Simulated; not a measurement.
Wurtzite ZnO, relaxed (plane waves) with several semilocal functionals. Each gives its own volume and its own bulk modulus:

```
level       V0 (Å³/atom)  bulk modulus B0 (GPa)   ln V0   ln B0
----------  ------------  ---------------------  ------  ------
LDA               11.329                  161.7  2.4274  5.0857
PBEsol            11.776                  145.3  2.4661  4.9788
PBE-D3(BJ)        12.053                  136.3  2.4893  4.9149
rVV10             12.403                  131.8  2.5179  4.8813
revPBE            12.637                  119.7  2.5366  4.7850
RPBE              12.759                  116.3  2.5462  4.7562
```

### Question
Fit a straight line to ln B0 against ln V0. What does it predict for r²SCAN-D4, whose volume is 11.705 Å³/atom?

### Answer
With x = ln V0 and y = ln B0: means 2.49725 and 4.90032; Σ(Δx Δy) = -0.02749, Σ(Δx²) = 0.01028, so the slope is -2.67. At x = 2.4600 the line gives y = 4.90032 + (-2.67) × (2.4600 − 2.49725) = 4.9998, or 148.4 GPa. The run with r²SCAN-D4 gives 152.9 GPa, +3.0 % from the line. The rows used scatter about it by up to 3.7 %, while the largest value lies 39 % above the smallest.

Measured: 143 GPa (measured, temperature not stated, not corrected to a static lattice; as tabulated in Toher et al. (2017), arXiv:1611.05714).

The program's density-functional and Hartree–Fock values are scalar-relativistic unless marked +SOC, with PAW data made under PBE.

The program is a code for electronic structure.
